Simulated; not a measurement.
RuO2 (rutile, P4_2/mnm), plane-wave PAW PBEsol, all energies at zero smearing, with the estimated change up to a 700 eV cutoff added, with one set of potentials and settings (totals compare only within such a set). Cell of 6 atoms (2 Ru, 4 O): -13872.834 eV.

| element | reference phase | E (eV/atom) |
|---|---|---|
| Ru | P6_3/mmc, 2 atoms in the cell | -5816.5026 |
| O | C2/m, 4 atoms in the cell, spin-polarised | -558.3554 |

Formation energy per atom, worked out: (-13872.834 − 2×(-5816.5026) − 4×(-558.3554))/6 = -1.068 eV/atom (-103 kJ per mol of atoms), at 0 K, without zero-point energy or fitted corrections.

Measured, for comparison: ΔH_f (eV/atom) -1.05 [room temperature; 298 K; as given in arXiv:1811.08952] against -1.07. The calculation is for a static lattice.

The PBEsol relaxation kept the symmetry of its start; of distortions, only those at the zone centre were tested. No spin polarisation was allowed. The references are the lowest solids computed at this level, not always the standard phases (solids in place of the gases).

Potentials: the later of the program's two PAW sets.
